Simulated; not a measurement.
# B₂Si (triplet): wB97M-V, B2PLYP over vertical spin and charge gaps, def2-QZVPP

Aim: run B₂Si (triplet) with these functionals over vertical spin and charge gaps, and hold them against the top wave-function level at the same points.

Computed with an electronic-structure code, Gaussian basis. Level: def2-QZVPP, all electrons in the functionals, frozen cores in the correlation of double hybrids and RPA.

The runs, in order: wB97M-V, B2PLYP, at charge 0, triplet; charge 0, singlet; charge 0, quintet; charge 1, doublet; charge 1, quartet.

2 further runs of the same task are left out: 2 set aside as unsound or not needed.

**1. The system**

The geometry is a PBE0/def2-TZVP stationary point (not a proven minimum).

3 atoms, charge 0, spin multiplicity 3.

Atoms are counted from 1 here; the program's logs count them from 0.

Bond lengths: B1–B2 1.543 Å, B2–Si3 1.871 Å. Angles: B1–B2–Si3 180.0°.

No dispersion term is added; wB97M-V holds VV10 nonlocal correlation.

The geometry shown and the zero of energy belong to the point charge 0, triplet. The yardstick, UCCSD(T), and other wave-function levels (R restricted, U unrestricted, valence and pair active spaces) come from earlier runs.

**2. wB97M-V, charge 0, triplet**

in.yaml

```yaml
crystal:
  periodic: [false, false, false]
  atoms:
    - {symbol: B, position_ang: [0.000000, 0.000000, -1.652467]}
    - {symbol: B, position_ang: [0.000000, 0.000000, -0.109467]}
    - {symbol: Si, position_ang: [0.000000, 0.000000, 1.761933]}
basis:
  gaussian: {orbitals: "def2-QZVPP.json"}
magnetization: {spin_polarized: true, initial_magnetization: 2}
hamiltonian: {xc: {name: wB97M-V}}
output: {orbitals: {seedname: orbitals}}
```

Launch:

```bash
dft run in.yaml --threads 1 --pin off --events-out ev --progress --plain --max-ram 2393MiB
```

Log:

```text
Functional definition: wB97M-V
  name "wB97M-V"
  cite "Mardirossian & Head-Gordon, J. Chem. Phys. 144, 214110 (2016) doi:10.1063/1.4952647"
  cite "Becke, J. Chem. Phys. 107, 8554 (1997) doi:10.1063/1.475007"
  cite "Vydrov & Van Voorhis, J. Chem. Phys. 133, 244103 (2010) doi:10.1063/1.3521275"
  # Of w^i u^j: cxij and so on, Table III.
  parameter omega = 0.3/bohr
  parameter cx = 0.15
  parameter cx01 = 1.007
  parameter cx10 = 0.259
  parameter css00 = 0.443
  parameter css04 = -1.437
  parameter css10 = -4.535
  parameter css20 = -3.390
  parameter css43 = 4.278
  parameter cos00 = 1.000
  parameter cos10 = 1.358
  parameter cos20 = 2.924
  parameter cos21 = -8.812
  parameter cos60 = -1.390
  parameter cos61 = 9.142
  parameter b = 6.0
  parameter c = 0.01
  gx(w, u) = 1 - cx + cx01*u + cx10*w
  gss(w, u) = css00 + css04*u^4 + css10*w + css20*w^2 + css43*w^4*u^3
  gos(w, u) = cos00 + cos10*w + (cos20 + cos21*u)*w^2 + (cos60 + cos61*u)*w^6
  exchange = spin_sum(e_x_unif_sr(omega)*gx(b97_w, b97_u_x)) + cx*exact_x_sr(omega) + exact_x_lr(omega)
  correlation = spin_sum(e_c_pw_mod_same_spin*gss(b97_w, b97_u_same))
      + integral(e_c_pw_mod_opposite_spin*gos(b97_w_opposite, b97_u_opposite)) + vv10(b, c)
739 factors; their error is unknown
190 factors; integrals over basis functions are off by at most 6.5e-5 eV
mean field evaluation 1: about -9219.4870 eV, gradient 1.9e1 eV
mean field evaluation 2: about -9219.3038 eV, gradient 1.9e1 eV
mean field evaluation 4: about -9222.2677 eV, gradient 2.1e0 eV
mean field evaluation 8: about -9222.4516 eV, gradient 3.7e-1 eV
mean field evaluation 16: about -9222.5088 eV, gradient 1.9e-2 eV
mean field evaluation 32: about -9216.7312 eV, gradient 1.1e1 eV
mean field -9222.50880240 eV, -338.9209472472 hartree, gradient 5.9e-5 eV, S^2 2.276259; 4 other end points of the search recorded, 0 dependent functions left out
reference -9222.50884317 eV, -338.9209487455 hartree; 13, 11 occupied and 171, 173 virtual orbitals, 739 factors
Total energy: -9222.50884317 eV, -338.9209487455 hartree
```

It took 26 s on 1 thread of Arm Neoverse V2, shared host; peak memory 0.54 GiB.

From the report: ⟨S²⟩ of the determinant 2.276 (pure triplet: 2.00).

**3. wB97M-V, charge 0, singlet**

in.yaml, as its differences from that of step 2:

```diff
@@ -8,3 +8,3 @@
   gaussian: {orbitals: "def2-QZVPP.json"}
-magnetization: {spin_polarized: true, initial_magnetization: 2}
+magnetization: {spin_polarized: true, initial_magnetization: 0}
 hamiltonian: {xc: {name: wB97M-V}}
```

The command is unchanged.

Log:

```text
Functional definition: wB97M-V
  name "wB97M-V"
  cite "Mardirossian & Head-Gordon, J. Chem. Phys. 144, 214110 (2016) doi:10.1063/1.4952647"
  cite "Becke, J. Chem. Phys. 107, 8554 (1997) doi:10.1063/1.475007"
  cite "Vydrov & Van Voorhis, J. Chem. Phys. 133, 244103 (2010) doi:10.1063/1.3521275"
  # Of w^i u^j: cxij and so on, Table III.
  parameter omega = 0.3/bohr
  parameter cx = 0.15
  parameter cx01 = 1.007
  parameter cx10 = 0.259
  parameter css00 = 0.443
  parameter css04 = -1.437
  parameter css10 = -4.535
  parameter css20 = -3.390
  parameter css43 = 4.278
  parameter cos00 = 1.000
  parameter cos10 = 1.358
  parameter cos20 = 2.924
  parameter cos21 = -8.812
  parameter cos60 = -1.390
  parameter cos61 = 9.142
  parameter b = 6.0
  parameter c = 0.01
  gx(w, u) = 1 - cx + cx01*u + cx10*w
  gss(w, u) = css00 + css04*u^4 + css10*w + css20*w^2 + css43*w^4*u^3
  gos(w, u) = cos00 + cos10*w + (cos20 + cos21*u)*w^2 + (cos60 + cos61*u)*w^6
  exchange = spin_sum(e_x_unif_sr(omega)*gx(b97_w, b97_u_x)) + cx*exact_x_sr(omega) + exact_x_lr(omega)
  correlation = spin_sum(e_c_pw_mod_same_spin*gss(b97_w, b97_u_same))
      + integral(e_c_pw_mod_opposite_spin*gos(b97_w_opposite, b97_u_opposite)) + vv10(b, c)
739 factors; their error is unknown
190 factors; integrals over basis functions are off by at most 6.5e-5 eV
mean field evaluation 1: about -9217.4559 eV, gradient 2.3e1 eV
mean field evaluation 2: about -9216.8575 eV, gradient 2.3e1 eV
mean field evaluation 4: about -9220.6974 eV, gradient 3.8e0 eV
mean field evaluation 8: about -9220.8993 eV, gradient 2.1e-1 eV
mean field evaluation 16: about -9220.9068 eV, gradient 7.3e-4 eV
mean field evaluation 32: about -9221.7697 eV, gradient 8.3e-4 eV
mean field evaluation 64: about -9221.4206 eV, gradient 8.8e-2 eV
mean field evaluation 96: about -9222.2730 eV, gradient 9.5e-1 eV
mean field -9222.29468828 eV, -338.9130786983 hartree, gradient 2.2e-5 eV, S^2 1.211047; 12 other end points of the search recorded, 0 dependent functions left out
reference -9222.29472914 eV, -338.9130801999 hartree; 12, 12 occupied and 172, 172 virtual orbitals, 739 factors
Total energy: -9222.29472914 eV, -338.9130801999 hartree
```

Run time: 2.5 min. Hardware: 1 thread of Arm Neoverse V2, shared host; peak memory 0.62 GiB.

From the report: ⟨S²⟩ of the determinant 1.211 (pure singlet: 0.00). The determinant is far from a pure spin state, so its energy mixes those of several spin states (harmless only where they are near-degenerate, as at dissociation).

From charge 0, triplet: +4.9 kcal/mol.

**4. wB97M-V, charge 0, quintet**

in.yaml, as its differences from that of step 3:

```diff
@@ -8,3 +8,3 @@
   gaussian: {orbitals: "def2-QZVPP.json"}
-magnetization: {spin_polarized: true, initial_magnetization: 0}
+magnetization: {spin_polarized: true, initial_magnetization: 4}
 hamiltonian: {xc: {name: wB97M-V}}
```

The command is unchanged.

Log:

```text
Functional definition: wB97M-V
  name "wB97M-V"
  cite "Mardirossian & Head-Gordon, J. Chem. Phys. 144, 214110 (2016) doi:10.1063/1.4952647"
  cite "Becke, J. Chem. Phys. 107, 8554 (1997) doi:10.1063/1.475007"
  cite "Vydrov & Van Voorhis, J. Chem. Phys. 133, 244103 (2010) doi:10.1063/1.3521275"
  # Of w^i u^j: cxij and so on, Table III.
  parameter omega = 0.3/bohr
  parameter cx = 0.15
  parameter cx01 = 1.007
  parameter cx10 = 0.259
  parameter css00 = 0.443
  parameter css04 = -1.437
  parameter css10 = -4.535
  parameter css20 = -3.390
  parameter css43 = 4.278
  parameter cos00 = 1.000
  parameter cos10 = 1.358
  parameter cos20 = 2.924
  parameter cos21 = -8.812
  parameter cos60 = -1.390
  parameter cos61 = 9.142
  parameter b = 6.0
  parameter c = 0.01
  gx(w, u) = 1 - cx + cx01*u + cx10*w
  gss(w, u) = css00 + css04*u^4 + css10*w + css20*w^2 + css43*w^4*u^3
  gos(w, u) = cos00 + cos10*w + (cos20 + cos21*u)*w^2 + (cos60 + cos61*u)*w^6
  exchange = spin_sum(e_x_unif_sr(omega)*gx(b97_w, b97_u_x)) + cx*exact_x_sr(omega) + exact_x_lr(omega)
  correlation = spin_sum(e_c_pw_mod_same_spin*gss(b97_w, b97_u_same))
      + integral(e_c_pw_mod_opposite_spin*gos(b97_w_opposite, b97_u_opposite)) + vv10(b, c)
739 factors; their error is unknown
190 factors; integrals over basis functions are off by at most 6.5e-5 eV
mean field evaluation 1: about -9220.0205 eV, gradient 1.3e1 eV
mean field evaluation 2: about -9221.0049 eV, gradient 7.1e0 eV
mean field evaluation 4: about -9221.5563 eV, gradient 1.1e0 eV
mean field evaluation 8: about -9221.6282 eV, gradient 8.9e-2 eV
mean field evaluation 16: about -9221.6297 eV, gradient 2.4e-3 eV
mean field -9221.62968651 eV, -338.8886403342 hartree, gradient 3.1e-5 eV, S^2 6.003400; 1 other end points of the search recorded, 0 dependent functions left out
reference -9221.62972667 eV, -338.8886418099 hartree; 14, 10 occupied and 170, 174 virtual orbitals, 739 factors
Total energy: -9221.62972667 eV, -338.8886418099 hartree
```

It took 16 s on 1 thread of Arm Neoverse V2, shared host; peak memory 0.45 GiB.

From the report: ⟨S²⟩ of the determinant 6.003 (pure quintet: 6.00).

From charge 0, triplet: +20.3 kcal/mol.

**5. wB97M-V, charge 1, doublet**

in.yaml, as its differences from that of step 4:

```diff
@@ -8,3 +8,4 @@
   gaussian: {orbitals: "def2-QZVPP.json"}
-magnetization: {spin_polarized: true, initial_magnetization: 4}
+total_charge: 1
+magnetization: {spin_polarized: true, initial_magnetization: 1}
 hamiltonian: {xc: {name: wB97M-V}}
```

The command is unchanged.

Log:

```text
Functional definition: wB97M-V
  name "wB97M-V"
  cite "Mardirossian & Head-Gordon, J. Chem. Phys. 144, 214110 (2016) doi:10.1063/1.4952647"
  cite "Becke, J. Chem. Phys. 107, 8554 (1997) doi:10.1063/1.475007"
  cite "Vydrov & Van Voorhis, J. Chem. Phys. 133, 244103 (2010) doi:10.1063/1.3521275"
  # Of w^i u^j: cxij and so on, Table III.
  parameter omega = 0.3/bohr
  parameter cx = 0.15
  parameter cx01 = 1.007
  parameter cx10 = 0.259
  parameter css00 = 0.443
  parameter css04 = -1.437
  parameter css10 = -4.535
  parameter css20 = -3.390
  parameter css43 = 4.278
  parameter cos00 = 1.000
  parameter cos10 = 1.358
  parameter cos20 = 2.924
  parameter cos21 = -8.812
  parameter cos60 = -1.390
  parameter cos61 = 9.142
  parameter b = 6.0
  parameter c = 0.01
  gx(w, u) = 1 - cx + cx01*u + cx10*w
  gss(w, u) = css00 + css04*u^4 + css10*w + css20*w^2 + css43*w^4*u^3
  gos(w, u) = cos00 + cos10*w + (cos20 + cos21*u)*w^2 + (cos60 + cos61*u)*w^6
  exchange = spin_sum(e_x_unif_sr(omega)*gx(b97_w, b97_u_x)) + cx*exact_x_sr(omega) + exact_x_lr(omega)
  correlation = spin_sum(e_c_pw_mod_same_spin*gss(b97_w, b97_u_same))
      + integral(e_c_pw_mod_opposite_spin*gos(b97_w_opposite, b97_u_opposite)) + vv10(b, c)
739 factors; their error is unknown
190 factors; integrals over basis functions are off by at most 6.5e-5 eV
mean field evaluation 1: about -9207.8765 eV, gradient 2.8e1 eV
mean field evaluation 2: about -9208.9306 eV, gradient 2.3e1 eV
mean field evaluation 4: about -9212.7288 eV, gradient 3.3e0 eV
mean field evaluation 8: about -9212.9080 eV, gradient 1.6e-1 eV
mean field evaluation 16: about -9212.9255 eV, gradient 9.7e-2 eV
mean field evaluation 32: about -9211.0173 eV, gradient 1.1e1 eV
mean field evaluation 64: about -9213.1056 eV, gradient 2.1e-5 eV
mean field evaluation 96: about -9213.0780 eV, gradient 4.2e-2 eV
mean field evaluation 128: about -9214.0910 eV, gradient 9.2e-6 eV
mean field -9214.24368006 eV, -338.6172096037 hartree, gradient 6.0e-6 eV, S^2 1.754019; 7 other end points of the search recorded, 0 dependent functions left out
reference -9214.24372833 eV, -338.6172113776 hartree; 12, 11 occupied and 172, 173 virtual orbitals, 739 factors
Total energy: -9214.24372833 eV, -338.6172113776 hartree
```

It took 2 min on 1 thread of Arm Neoverse V2, shared host; peak memory 0.61 GiB.

From the report: ⟨S²⟩ of the determinant 1.754 (pure doublet: 0.75). The determinant is far from a pure spin state, so its energy mixes those of several spin states (harmless only where they are near-degenerate, as at dissociation).

From charge 0, triplet: +190.6 kcal/mol.

**6. wB97M-V, charge 1, quartet**

in.yaml, as its differences from that of step 5:

```diff
@@ -9,3 +9,3 @@
 total_charge: 1
-magnetization: {spin_polarized: true, initial_magnetization: 1}
+magnetization: {spin_polarized: true, initial_magnetization: 3}
 hamiltonian: {xc: {name: wB97M-V}}
```

The command is unchanged.

Log:

```text
Functional definition: wB97M-V
  name "wB97M-V"
  cite "Mardirossian & Head-Gordon, J. Chem. Phys. 144, 214110 (2016) doi:10.1063/1.4952647"
  cite "Becke, J. Chem. Phys. 107, 8554 (1997) doi:10.1063/1.475007"
  cite "Vydrov & Van Voorhis, J. Chem. Phys. 133, 244103 (2010) doi:10.1063/1.3521275"
  # Of w^i u^j: cxij and so on, Table III.
  parameter omega = 0.3/bohr
  parameter cx = 0.15
  parameter cx01 = 1.007
  parameter cx10 = 0.259
  parameter css00 = 0.443
  parameter css04 = -1.437
  parameter css10 = -4.535
  parameter css20 = -3.390
  parameter css43 = 4.278
  parameter cos00 = 1.000
  parameter cos10 = 1.358
  parameter cos20 = 2.924
  parameter cos21 = -8.812
  parameter cos60 = -1.390
  parameter cos61 = 9.142
  parameter b = 6.0
  parameter c = 0.01
  gx(w, u) = 1 - cx + cx01*u + cx10*w
  gss(w, u) = css00 + css04*u^4 + css10*w + css20*w^2 + css43*w^4*u^3
  gos(w, u) = cos00 + cos10*w + (cos20 + cos21*u)*w^2 + (cos60 + cos61*u)*w^6
  exchange = spin_sum(e_x_unif_sr(omega)*gx(b97_w, b97_u_x)) + cx*exact_x_sr(omega) + exact_x_lr(omega)
  correlation = spin_sum(e_c_pw_mod_same_spin*gss(b97_w, b97_u_same))
      + integral(e_c_pw_mod_opposite_spin*gos(b97_w_opposite, b97_u_opposite)) + vv10(b, c)
739 factors; their error is unknown
190 factors; integrals over basis functions are off by at most 6.5e-5 eV
mean field evaluation 1: about -9211.2587 eV, gradient 2.2e1 eV
mean field evaluation 2: about -9213.2390 eV, gradient 1.3e1 eV
mean field evaluation 4: about -9214.5884 eV, gradient 1.2e0 eV
mean field evaluation 8: about -9214.6453 eV, gradient 8.8e-2 eV
mean field evaluation 16: about -9214.6462 eV, gradient 1.5e-4 eV
mean field -9214.64624293 eV, -338.6320035162 hartree, gradient 4.8e-5 eV, S^2 3.752475; 1 other end points of the search recorded, 0 dependent functions left out
reference -9214.64629041 eV, -338.6320052609 hartree; 13, 10 occupied and 171, 174 virtual orbitals, 739 factors
Total energy: -9214.64629041 eV, -338.6320052609 hartree
```

It took 14 s on 1 thread of Arm Neoverse V2, shared host; peak memory 0.45 GiB.

From the report: ⟨S²⟩ of the determinant 3.752 (pure quartet: 3.75).

From charge 0, triplet: +181.3 kcal/mol.

**7. B2PLYP, charge 0, triplet**

in.yaml

```yaml
crystal:
  periodic: [false, false, false]
  atoms:
    - {symbol: B, position_ang: [0.000000, 0.000000, -1.652467]}
    - {symbol: B, position_ang: [0.000000, 0.000000, -0.109467]}
    - {symbol: Si, position_ang: [0.000000, 0.000000, 1.761933]}
basis:
  gaussian: {orbitals: "def2-QZVPP.json"}
magnetization: {spin_polarized: true, initial_magnetization: 2}
hamiltonian: {xc: {name: B2PLYP}}
correlation: {electrons: outside_noble_gas}
```

The command is unchanged.

Log:

```text
Functional definition: B2PLYP
  name "B2PLYP"
  cite "Grimme, J. Chem. Phys. 124, 034108 (2006) doi:10.1063/1.2148954"
  cite "Becke, Phys. Rev. A 38, 3098 (1988) doi:10.1103/PhysRevA.38.3098"
  cite "Lee, Yang & Parr, Phys. Rev. B 37, 785 (1988) doi:10.1103/PhysRevB.37.785"
  parameter a = 0.53
  parameter c = 0.27
  exchange = (1 - a)*b88_x + a*exact_x
  correlation = (1 - c)*lyp_c + c*(mp2_os + mp2_ss)
1112 factors; integrals over basis functions are off by at most 9.4e-4 eV
mean field evaluation 1: about -9212.8929 eV, gradient 2.1e1 eV
mean field evaluation 2: about -9212.9565 eV, gradient 2.1e1 eV
mean field evaluation 4: about -9215.9990 eV, gradient 8.1e0 eV
mean field evaluation 8: about -9216.7544 eV, gradient 5.6e-1 eV
mean field evaluation 16: about -9216.8523 eV, gradient 1.4e0 eV
mean field evaluation 32: about -9216.6767 eV, gradient 2.8e-1 eV
mean field evaluation 64: about -9216.8813 eV, gradient 9.6e-1 eV
mean field evaluation 96: about -9216.7006 eV, gradient 1.7e0 eV
mean field -9216.90890257 eV, -338.7151547243 hartree, gradient 6.0e-6 eV, S^2 2.451489; 10 other end points of the search recorded, 0 dependent functions left out
7 core orbitals not correlated: weight in the atoms' cores, before any rotation towards them, 1.000 or more for the frozen orbitals, at most 0.000 for the correlated occupied ones
reference -9216.90903118 eV, -338.7151594504 hartree; 6, 4 occupied and 171, 173 virtual orbitals, 1112 factors
second order -7.99997034 eV of doubles, -0.00000000 eV of singles
Total energy: -9219.06902317 eV, -338.7945376920 hartree
```

Wall time 35 s (1 thread of Arm Neoverse V2, shared host); peak memory 0.45 GiB.

From the report: ⟨S²⟩ of the determinant 2.451 (pure triplet: 2.00).

**8. B2PLYP, charge 0, singlet**

in.yaml, as its differences from that of step 7:

```diff
@@ -8,3 +8,3 @@
   gaussian: {orbitals: "def2-QZVPP.json"}
-magnetization: {spin_polarized: true, initial_magnetization: 2}
+magnetization: {spin_polarized: true, initial_magnetization: 0}
 hamiltonian: {xc: {name: B2PLYP}}
```

Same command.

Log:

```text
Functional definition: B2PLYP
  name "B2PLYP"
  cite "Grimme, J. Chem. Phys. 124, 034108 (2006) doi:10.1063/1.2148954"
  cite "Becke, Phys. Rev. A 38, 3098 (1988) doi:10.1103/PhysRevA.38.3098"
  cite "Lee, Yang & Parr, Phys. Rev. B 37, 785 (1988) doi:10.1103/PhysRevB.37.785"
  parameter a = 0.53
  parameter c = 0.27
  exchange = (1 - a)*b88_x + a*exact_x
  correlation = (1 - c)*lyp_c + c*(mp2_os + mp2_ss)
1112 factors; integrals over basis functions are off by at most 9.4e-4 eV
mean field evaluation 1: about -9209.8088 eV, gradient 2.7e1 eV
mean field evaluation 2: about -9209.8828 eV, gradient 2.7e1 eV
mean field evaluation 4: about -9206.3189 eV, gradient 3.4e1 eV
mean field evaluation 8: about -9214.6498 eV, gradient 4.9e-1 eV
mean field evaluation 16: about -9214.6789 eV, gradient 9.0e-4 eV
mean field evaluation 32: about -9214.7337 eV, gradient 9.3e-1 eV
mean field evaluation 64: about -9215.9115 eV, gradient 1.1e-3 eV
mean field evaluation 96: about -9215.9115 eV, gradient 1.3e-5 eV
mean field evaluation 128: about -9216.5724 eV, gradient 1.2e0 eV
mean field evaluation 160: about -9216.5627 eV, gradient 9.9e-2 eV
mean field evaluation 192: about -9215.5722 eV, gradient 3.1e-1 eV
mean field -9216.75306188 eV, -338.7094276846 hartree, gradient 2.3e-6 eV, S^2 1.441103; 16 other end points of the search recorded, 0 dependent functions left out
7 core orbitals not correlated: weight in the atoms' cores, before any rotation towards them, 1.000 or more for the frozen orbitals, at most 0.000 for the correlated occupied ones
reference -9216.75319003 eV, -338.7094323938 hartree; 5, 5 occupied and 172, 172 virtual orbitals, 1112 factors
second order -8.01403857 eV of doubles, -0.00000000 eV of singles
Total energy: -9218.91698044 eV, -338.7889502248 hartree
```

Run time: 58 s. Hardware: 1 thread of Arm Neoverse V2, shared host; peak memory 0.51 GiB.

From the report: ⟨S²⟩ of the determinant 1.441 (pure singlet: 0.00). The determinant is far from a pure spin state, so its energy mixes those of several spin states (harmless only where they are near-degenerate, as at dissociation).

From charge 0, triplet: +3.5 kcal/mol.

**9. B2PLYP, charge 0, quintet**

in.yaml, as its differences from that of step 8:

```diff
@@ -8,3 +8,3 @@
   gaussian: {orbitals: "def2-QZVPP.json"}
-magnetization: {spin_polarized: true, initial_magnetization: 0}
+magnetization: {spin_polarized: true, initial_magnetization: 4}
 hamiltonian: {xc: {name: B2PLYP}}
```

The command is unchanged.

Log:

```text
Functional definition: B2PLYP
  name "B2PLYP"
  cite "Grimme, J. Chem. Phys. 124, 034108 (2006) doi:10.1063/1.2148954"
  cite "Becke, Phys. Rev. A 38, 3098 (1988) doi:10.1103/PhysRevA.38.3098"
  cite "Lee, Yang & Parr, Phys. Rev. B 37, 785 (1988) doi:10.1103/PhysRevB.37.785"
  parameter a = 0.53
  parameter c = 0.27
  exchange = (1 - a)*b88_x + a*exact_x
  correlation = (1 - c)*lyp_c + c*(mp2_os + mp2_ss)
1112 factors; integrals over basis functions are off by at most 9.4e-4 eV
mean field evaluation 1: about -9214.1834 eV, gradient 1.4e1 eV
mean field evaluation 2: about -9214.2588 eV, gradient 1.4e1 eV
mean field evaluation 4: about -9216.0628 eV, gradient 2.2e0 eV
mean field evaluation 8: about -9216.2089 eV, gradient 2.0e-1 eV
mean field evaluation 16: about -9216.2101 eV, gradient 5.0e-4 eV
mean field evaluation 32: about -9216.0235 eV, gradient 1.3e0 eV
mean field -9216.21005740 eV, -338.6894726378 hartree, gradient 2.4e-6 eV, S^2 6.011388; 2 other end points of the search recorded, 0 dependent functions left out
7 core orbitals not correlated: weight in the atoms' cores, before any rotation towards them, 1.000 or more for the frozen orbitals, at most 0.000 for the correlated occupied ones
reference -9216.21018602 eV, -338.6894773646 hartree; 7, 3 occupied and 170, 174 virtual orbitals, 1112 factors
second order -6.99167933 eV of doubles, -0.00000000 eV of singles
Total energy: -9218.09793944 eV, -338.7588510232 hartree
```

Wall time 12 s (1 thread of Arm Neoverse V2, shared host); peak memory 0.4 GiB.

From the report: ⟨S²⟩ of the determinant 6.011 (pure quintet: 6.00).

From charge 0, triplet: +22.4 kcal/mol.

(Continued in part 2 of 2.)
